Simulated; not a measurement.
## CaS: computed property card

CaS:
Space group Fm-3m (No. 225); a = 5.6331 Å, b = 5.6331 Å, c = 5.6331 Å, α = 90.00°, β = 90.00°, γ = 90.00°

| atom | site | symmetry | x | y | z |
|---|---|---|---|---|---|
| Ca | 4a | m-3m | 0.0000 | 0.0000 | 0.0000 |
| S | 4b | m-3m | 0.5000 | 0.5000 | 0.5000 |
(The calculation used a cell of 2 atoms; values per cell refer to that cell.)

Space group Fm-3m (No. 225), rock salt; conventional cell a = b = c = 5.633 Å, α = β = γ = 90.00°.

Method: DFT-PBEsol with PAW potentials. Structure relaxed to zero pressure with the same functional. Other levels are named where they apply.

**Cell and energy**

```json
{
  "volume_per_atom": "22.34 Å³",
  "density": "2.68 g/cm³",
  "Formation energy from the elements (no fitted shifts)": "-2.22 eV/atom"
}
```

**Electronic structure**

```json
{
 "band_gap": "2.16 eV (indirect)",
 "valence_band_maximum": "at Γ",
 "conduction_band_minimum": "at X (3 equivalent valleys)",
 "smallest_direct_gap_on_the_standard_path": "3.00 eV",
 "electron_effective_mass": "0.29, 0.29, 1.4 mₑ (principal values)",
 "Hole effective mass, band 1 of 3 at the edge": "1.1 along [100], 1.1 along [110], 0.79 along [111] (mₑ)",
 "Hole effective mass, band 2 of 3 at the edge": "1.1 along [100], 0.69 along [110], 0.79 along [111] (mₑ)",
 "Hole effective mass, band 3 of 3 at the edge": "0.22 along [100], 0.24 along [110], 0.26 along [111] (mₑ)",
 "HSE06 gap on the PBEsol cell": "3.33 eV"
}
```

**Mechanics**

```json
{
 "Bulk modulus (Birch–Murnaghan fit)": "61.6 GPa",
 "Pressure derivative B′": "4.1",
 "Elastic constants (relaxed ions, GPa)": "C11 = 139, C12 = 23.1, C44 = 33.9",
 "mechanical_stability": "stable (all eigenvalues of C positive)",
 "hill_bulk_and_shear_moduli": "61.6 and 42.0 GPa",
 "Young's modulus": "103 GPa",
 "Poisson's ratio": "0.22",
 "debye_temperature_from_the_elastic_constants": "463 K"
}
```

**Dielectric response**

```json
{
  "Electronic dielectric constant ε∞ (DFPT)": "5.21",
  "Static dielectric constant ε0 (ions relaxed, cell fixed)": "11.6",
  "Born charges (a third of the trace)": "Ca +2.35, S -2.35 e"
}
```

**Phonons**

```json
{
  "Highest zone-centre frequency (without LO–TO term)": "230 cm⁻¹",
  "zone_centre_stability": "no imaginary mode at Γ"
}
```

Measured values beside these (the calculation is for a static lattice, so differences also hold thermal and zero-point effects unless the basis says static lattice):

| quantity | measured | PBEsol | basis and source |
|---|---|---|---|
| gap (eV) | 4.43 | 2.16; HSE06 3.33 | temperature not stated; as given in David Waroquiers, Aurélien Lherbier, Anna Miglio et al., Physical Review B (2013), arXiv:1302.6756 |
| a (Å) | 5.689 | 5.633 | room temperature; as given in M J Lucero, T M Henderson, G E Scuseria, Journal of Physics Condensed Matter (2012), arXiv:1111.4515 |
| B₀ (GPa) | 64.0 | 61.6 | temperature not stated; as given in S. C. Rakesh Roshan, N. Yedukondalu, Rajmohan Muthaiah et al., ACS Applied Energy Materials (2021), arXiv:2110.13857 |
| ω_TO (cm⁻¹) | 229 | 230 | temperature not stated; as given in Artem Chmeruk, Maribel Núñez-Valdez, Applied Physics A (2023), arXiv:2212.11645 |
| ΔH_f (eV/atom) | -2.45 | -2.22 | room temperature; 298 K; as given in Yubo Zhang, Daniil A. Kitchaev, Julia Yang et al., npj Computational Materials (2018), doi:10.1038/s41524-018-0065-z |

The cell was relaxed with PBEsol under the symmetry of its start. The references are the lowest solids computed at this level, not always the standard phases.

Potentials: the later of the program's two PAW sets.
